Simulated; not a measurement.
# H₂F (doublet): one geometry, many settings at distance H1–H2 along a hydrogen transfer = 1.166 Å

What do other methods and options give for H₂F (doublet) at this geometry, and how long do they take?

Program: an electronic-structure code, Gaussian basis. Level of theory: the settings change from run to run. These are calculated values, not measurements.

8 further runs of the same task are left out: 1 for a mislabelled method, 6 that didn't finish, 1 set aside as unsound or not needed.

**1. The geometry**

The geometry derives from fragments relaxed apart (PBE0/def2-TZVP) and kept rigid, so it is no stationary point. A hydrogen atom is moved between rigid fragments.

3 atoms, charge 0, spin multiplicity 2.

Atoms are counted from 1 here; the program's logs count them from 0.

Bond lengths: H2–F3 0.970 Å.

Geometry (Å):

```xyz
3
charge 0, multiplicity 2
H     0.00000    0.00000   -1.10067
H     0.00000    0.00000    0.06533
F     0.00000    0.00000    1.03533
```

**2. HF/STO-3G**

in.yaml

```yaml
crystal:
  periodic: [false, false, false]
  atoms:
    - {symbol: H, position_ang: [0.000000, 0.000000, -1.100667]}
    - {symbol: H, position_ang: [0.000000, 0.000000, 0.065333]}
    - {symbol: F, position_ang: [0.000000, 0.000000, 1.035333]}
basis:
  gaussian: {orbitals: STO-3G}
magnetization: {spin_polarized: false, initial_magnetization: 1}
hamiltonian: {xc: hf}
output: {orbitals: {seedname: orbitals}}
```

Started as:

```bash
$ dft run in.yaml --threads 1 --pin off --events-out ev --progress --plain --max-ram 2393MiB
```

The log of the run:

```text
Functional definition: HF
  name "HF"
  cite "Fock, Z. Phys. 61, 126 (1930) doi:10.1007/BF01340294"
  parent pbe
  exchange = exact_x
  correlation = 0
89 factors; integrals over basis functions are off by at most 3.3e-5 eV
mean field evaluation 1: about -2692.9954 eV, gradient 1.6e1 eV
mean field evaluation 2: about -2693.0228 eV, gradient 1.6e1 eV
mean field evaluation 4: about -2694.5051 eV, gradient 1.2e0 eV
mean field evaluation 8: about -2694.5193 eV, gradient 3.5e-3 eV
mean field -2694.51931916 eV, -99.0217585683 hartree, gradient 2.5e-5 eV, S^2 0.750000; 0 other end points of the search recorded, 0 dependent functions left out
reference -2694.51931916 eV, -99.0217585683 hartree; 6, 5 occupied and 1, 2 virtual orbitals, 89 factors
Total energy: -2694.51931916 eV, -99.0217585683 hartree
```

Wall time 0.06 s (1 thread of Arm Neoverse V2, shared host).

**3. CASCI(11,6)/6-31G***

in.yaml, as its differences from that of step 2:

```diff
@@ -7,5 +7,5 @@
 basis:
-  gaussian: {orbitals: STO-3G}
+  gaussian: {orbitals: "6-31G*"}
 magnetization: {spin_polarized: false, initial_magnetization: 1}
-hamiltonian: {xc: hf}
-output: {orbitals: {seedname: orbitals}}
+correlation: {active_space: {window: {electrons: 11, orbitals: 6}, fixed_orbitals: true, states: [{multiplicity: 2, weights: [0.5, 1, 0.5, 1]}], root: 3}}
+accuracy: high
```

Same command.

The log of the run:

```text
Functional definition: HF
  name "HF"
  cite "Fock, Z. Phys. 61, 126 (1930) doi:10.1007/BF01340294"
  parent pbe
  exchange = exact_x
  correlation = 0
296 factors; integrals over basis functions are off by at most 2.1e-9 eV
mean field evaluation 1: about -2732.6361 eV, gradient 2.3e1 eV
mean field evaluation 2: about -2732.6367 eV, gradient 2.3e1 eV
mean field evaluation 4: about -2734.0922 eV, gradient 1.9e0 eV
mean field evaluation 8: about -2734.1229 eV, gradient 1.1e-5 eV
mean field -2734.12288313 eV, -100.4771626998 hartree, gradient 3.7e-8 eV, S^2 0.750000; 0 other end points of the search recorded, 0 dependent functions left out
reference -2734.12288313 eV, -100.4771626998 hartree; 6, 5 occupied and 13, 14 virtual orbitals, 296 factors
state -2734.12288313 eV, -100.4771626998 hartree
state -2723.72087445 eV, -100.0948959317 hartree
state -2723.72087445 eV, -100.0948959317 hartree
state -2721.04237319 eV, -99.9964628260 hartree
Total energy: -2721.04237319 eV, -99.9964628260 hartree
```

Wall time 0.09 s (1 thread of Arm Neoverse V2, shared host).

From the report: 4 determinants; active occupations (of the averaged states) 2.00, 2.00, 1.83, 1.83, 1.67, 1.67.

**4. CISD/6-31G***

in.yaml

```yaml
crystal:
  periodic: [false, false, false]
  atoms:
    - {symbol: H, position_ang: [0.000000, 0.000000, -1.100667]}
    - {symbol: H, position_ang: [0.000000, 0.000000, 0.065333]}
    - {symbol: F, position_ang: [0.000000, 0.000000, 1.035333]}
basis:
  gaussian: {orbitals: "6-31G*"}
magnetization: {spin_polarized: false, initial_magnetization: 1}
correlation: {active_space: {ras: {orbitals: [4, 1, 13], electrons: 9, max_holes: 2, max_particles: 2}, fixed_orbitals: true}}
```

Same command.

The log of the run:

```text
Functional definition: HF
  name "HF"
  cite "Fock, Z. Phys. 61, 126 (1930) doi:10.1007/BF01340294"
  parent pbe
  exchange = exact_x
  correlation = 0
189 factors; integrals over basis functions are off by at most 5.7e-4 eV
mean field evaluation 1: about -2732.6333 eV, gradient 2.3e1 eV
mean field evaluation 2: about -2732.6356 eV, gradient 2.3e1 eV
mean field evaluation 4: about -2734.0919 eV, gradient 1.9e0 eV
mean field evaluation 8: about -2734.1229 eV, gradient 3.7e-2 eV
mean field -2734.12285849 eV, -100.4771617943 hartree, gradient 7.5e-6 eV, S^2 0.750000; 0 other end points of the search recorded, 0 dependent functions left out
reference -2734.12285849 eV, -100.4771617943 hartree; 6, 5 occupied and 13, 14 virtual orbitals, 189 factors
state -2739.10361240 eV, -100.6602011245 hartree
Total energy: -2739.10361240 eV, -100.6602011245 hartree
```

Run time: 0.45 s. Hardware: 1 thread of Arm Neoverse V2, shared host.

From the report: 2,059 determinants.

**5. NEVPT4(SD)(3,8)/6-31G**

in.yaml

```yaml
crystal:
  periodic: [false, false, false]
  atoms:
    - {symbol: H, position_ang: [0.000000, 0.000000, -1.100667]}
    - {symbol: H, position_ang: [0.000000, 0.000000, 0.065333]}
    - {symbol: F, position_ang: [0.000000, 0.000000, 1.035333]}
basis:
  gaussian: {orbitals: 6-31G, point_charges: [{charge: -0.50, position_ang: [4.533, -0.932, -0.083]}]}
magnetization: {spin_polarized: false, initial_magnetization: 1}
correlation: {method: fic_nevpt4_sd, electrons: all, active_space: {window: {electrons: 3, orbitals: 8}}}
accuracy: high
scf: {lower_state_search: off}
```

The command is unchanged.

The log of the run (excerpt; [...] marks lines left out):

```text
Functional definition: HF
  name "HF"
  cite "Fock, Z. Phys. 61, 126 (1930) doi:10.1007/BF01340294"
  parent pbe
[...]
216 factors; integrals over basis functions are off by at most 6.0e-9 eV
[...]
mean field -2733.66679217 eV, -100.4604016662 hartree, gradient 1.5e-8 eV, S^2 0.750000; 0 other end points of the search recorded, 0 dependent functions left out
reference -2733.66679217 eV, -100.4604016662 hartree; 6, 5 occupied and 7, 8 virtual orbitals, 216 factors
state -2734.52834625 eV, -100.4920631947 hartree
state -2734.52834625 eV, -100.4920631947 hartree; corrected -2737.35917222 eV, -100.5960941302 hartree
WARN: 2 active orbitals are nearly empty or full. The corrections depend on them more than the energy does, and are more stable in an active space without them
Total energy: -2737.35917222 eV, -100.5960941302 hartree
Checks for a lower state left out: stability, starts, cluster_reference, orbital_swaps, neighbouring_geometries, increment
```

Wall time 0.66 s (1 thread of Arm Neoverse V2, shared host); peak memory 0.25 GiB.

From the report: 224 determinants; active occupations 1.97, 1.00, 0.02, 0.00, 0.00, 0.00, 0.00, 0.00. The report marks this result as in doubt.

**6. CASSCF(9,6)/6-31G**

in.yaml

```yaml
crystal:
  periodic: [false, false, false]
  atoms:
    - {symbol: H, position_ang: [0.000000, 0.000000, -1.100667]}
    - {symbol: H, position_ang: [0.000000, 0.000000, 0.065333]}
    - {symbol: F, position_ang: [0.000000, 0.000000, 1.035333]}
basis:
  gaussian: {orbitals: 6-31G}
magnetization: {spin_polarized: false, initial_magnetization: 1}
correlation: {active_space: {window: {electrons: 9, orbitals: 6}}}
scf: {lower_state_search: off}
```

Same command.

The log of the run:

```text
Functional definition: HF
  name "HF"
  cite "Fock, Z. Phys. 61, 126 (1930) doi:10.1007/BF01340294"
  parent pbe
  exchange = exact_x
  correlation = 0
these checks for a lower state are left out or cut short: stability, starts, cluster_reference, orbital_swaps, neighbouring_geometries, increment
139 factors; integrals over basis functions are off by at most 5.7e-4 eV
mean field evaluation 1: about -2732.1570 eV, gradient 2.3e1 eV
mean field evaluation 2: about -2732.1584 eV, gradient 2.3e1 eV
mean field evaluation 4: about -2733.6153 eV, gradient 1.8e0 eV
mean field evaluation 8: about -2733.6462 eV, gradient 4.2e-4 eV
mean field -2733.64622386 eV, -100.4596457948 hartree, gradient 1.3e-6 eV, S^2 0.750000; 0 other end points of the search recorded, 0 dependent functions left out
reference -2733.64622386 eV, -100.4596457948 hartree; 6, 5 occupied and 7, 8 virtual orbitals, 139 factors
state -2734.43495645 eV, -100.4886311828 hartree
Total energy: -2734.43495645 eV, -100.4886311828 hartree
Checks for a lower state left out: stability, starts, cluster_reference, orbital_swaps, neighbouring_geometries, increment
```

It took 0.06 s on 1 thread of Arm Neoverse V2, shared host.

From the report: 90 determinants; active occupations 2.00, 2.00, 2.00, 1.97, 1.00, 0.03.

**7. CASCI(3,2)/cc-pVDZ**

in.yaml, as its differences from that of step 6:

```diff
@@ -7,5 +7,4 @@
 basis:
-  gaussian: {orbitals: 6-31G}
+  gaussian: {orbitals: cc-pVDZ}
 magnetization: {spin_polarized: false, initial_magnetization: 1}
-correlation: {active_space: {window: {electrons: 9, orbitals: 6}}}
-scf: {lower_state_search: off}
+correlation: {active_space: {window: {electrons: 3, orbitals: 2}, fixed_orbitals: true}}
```

The command is unchanged.

The log of the run:

```text
Functional definition: HF
  name "HF"
  cite "Fock, Z. Phys. 61, 126 (1930) doi:10.1007/BF01340294"
  parent pbe
  exchange = exact_x
  correlation = 0
217 factors; integrals over basis functions are off by at most 1.6e-3 eV
mean field evaluation 1: about -2733.0991 eV, gradient 2.3e1 eV
mean field evaluation 2: about -2733.0995 eV, gradient 2.3e1 eV
mean field evaluation 4: about -2734.6171 eV, gradient 2.0e0 eV
mean field evaluation 8: about -2734.6515 eV, gradient 4.8e-2 eV
mean field -2734.65153982 eV, -100.4965904750 hartree, gradient 9.7e-7 eV, S^2 0.750000; 0 other end points of the search recorded, 0 dependent functions left out
reference -2734.65153982 eV, -100.4965904750 hartree; 6, 5 occupied and 18, 19 virtual orbitals, 217 factors
state -2734.65153982 eV, -100.4965904750 hartree
WARN: the results are in doubt because the space or a class takes a part of the degenerate orbitals at -16.7153 eV
Total energy: -2734.65153982 eV, -100.4965904750 hartree
In doubt: the space or a class takes a part of the degenerate orbitals at -16.7153 eV
```

Run time: 0.06 s. Hardware: 1 thread of Arm Neoverse V2, shared host.

From the report: 1 determinant; active occupations 2.00, 1.00. With so small a space the active step adds no correlation: the energy is the mean field's. Mind the lines of doubt at the end of the log.

**8. CCSD on UHF/6-31G**

in.yaml

```yaml
crystal:
  periodic: [false, false, false]
  atoms:
    - {symbol: H, position_ang: [0.000000, 0.000000, -1.100667]}
    - {symbol: H, position_ang: [0.000000, 0.000000, 0.065333]}
    - {symbol: F, position_ang: [0.000000, 0.000000, 1.035333]}
basis:
  gaussian: {orbitals: 6-31G}
magnetization: {spin_polarized: true, initial_magnetization: 1}
correlation: {method: ccsd, electrons: all}
```

Same command.

The log of the run (excerpt; [...] marks lines left out):

```text
Functional definition: HF
  name "HF"
  cite "Fock, Z. Phys. 61, 126 (1930) doi:10.1007/BF01340294"
  parent pbe
[...]
139 factors; integrals over basis functions are off by at most 5.7e-4 eV
[...]
mean field -2733.70197199 eV, -100.4616945009 hartree, gradient 2.3e-6 eV, S^2 0.757802; 0 other end points of the search recorded, 0 dependent functions left out
reference -2733.70197199 eV, -100.4616945009 hartree; 6, 5 occupied and 7, 8 virtual orbitals, 139 factors
second order -3.57800840 eV of doubles, -0.00000000 eV of singles
cycle   1  -3.56084719 eV  change    1.7e-2 eV  update   3.4e-2
[...]
cycle   9  -3.67085288 eV  change    1.3e-6 eV  update   6.0e-6
Total energy: -2737.37282487 eV, -100.5965958562 hartree
```

Run time: 0.18 s. Hardware: 1 thread of Arm Neoverse V2, shared host.

From the report: ⟨S²⟩ of the determinant 0.758 (pure doublet: 0.75); correlation -3.6709 eV; T1 0.008; largest double amplitude 0.05.

**9. CCSDT(Q) on UHF/def2-SVP**

in.yaml, as its differences from that of step 8:

```diff
@@ -7,4 +7,6 @@
 basis:
-  gaussian: {orbitals: 6-31G}
+  gaussian: {orbitals: def2-SVP}
 magnetization: {spin_polarized: true, initial_magnetization: 1}
-correlation: {method: ccsd, electrons: all}
+correlation: {method: ccsdt_q, electrons: all}
+accuracy: high
+output: {forces: true}
```

Launched as before.

The log of the run (excerpt; [...] marks lines left out):

```text
Functional definition: HF
  name "HF"
  cite "Fock, Z. Phys. 61, 126 (1930) doi:10.1007/BF01340294"
  parent pbe
[...]
383 factors; integrals over basis functions are off by at most 2.8e-9 eV
[...]
mean field -2732.31415701 eV, -100.4106932412 hartree, gradient 2.1e-8 eV, S^2 0.755440; 0 other end points of the search recorded, 0 dependent functions left out
reference -2732.31415701 eV, -100.4106932412 hartree; 6, 5 occupied and 18, 19 virtual orbitals, 383 factors
second order -5.63234254 eV of doubles, -0.00000000 eV of singles
cycle   1  -5.67380462 eV  change   -4.1e-2 eV  update   4.1e-2
[...]
cycle  20  -5.85791202 eV  change  -5.8e-10 eV  update   1.3e-9
perturbative correction -0.01203777 eV, -0.0004423799 hartree
[...]
Total energy: -2738.18410680 eV, -100.6264099171 hartree
Atom 0 at     0.000000     0.000000    -1.100667 Å, force    -0.000000    -0.000000    -1.100926 eV/Å
Atom 1 at     0.000000     0.000000     0.065333 Å, force     0.000000     0.000000     2.201633 eV/Å
Atom 2 at     0.000000     0.000000     1.035333 Å, force    -0.000000    -0.000000    -1.100707 eV/Å
Dipole moment:     0.000000    -0.000000    -0.436819 e Å
```

Run time: 39 s. Hardware: 1 thread of Arm Neoverse V2, shared host; peak memory 0.77 GiB.

From the report: ⟨S²⟩ of the determinant 0.755 (pure doublet: 0.75); correlation -5.8699 eV; T1 0.009; largest double amplitude 0.04.

**10. All runs side by side**

Where basis and cores are those of an earlier FCI/6-31G run (-2737.3828 eV), and the state is the same kind, the miss against it is given. † marks a result that the program doubts.

```tsv
level	correlated	functions	energy (eV)	from FCI (meV)	time
HF/STO-3G		7	-2694.5193		0.06 s
CASCI(11,6)/6-31G* (excited root 3 of an average)		19	-2721.0424		0.09 s
CISD/6-31G*	outside noble gas	19	-2739.1036		0.45 s
NEVPT4(SD)(3,8)/6-31G (beside a point charge) †	all	13	-2737.3592		0.66 s
CASSCF(9,6)/6-31G		13	-2734.4350	2947.9	0.06 s
CASCI(3,2)/cc-pVDZ †		24	-2734.6515		0.06 s
CCSD on UHF/6-31G	all	13	-2737.3728		0.18 s
CCSDT(Q) on UHF/def2-SVP	all	24	-2738.1841		39 s
```

**11. What came out**

```
quantity                           value
    runs                               8
quickest               HF/STO-3G, 0.06 s
 slowest  CCSDT(Q) on UHF/def2-SVP, 39 s
```

In words: Total energies in different bases, with other cores or another treatment of relativity can't be set against each other. CCSDT(Q) on UHF/def2-SVP took 651 times as long as HF/STO-3G; the jobs differ in more than the method. Hartree-Fock, CASSCF and CASCI lack dynamic correlation by design.
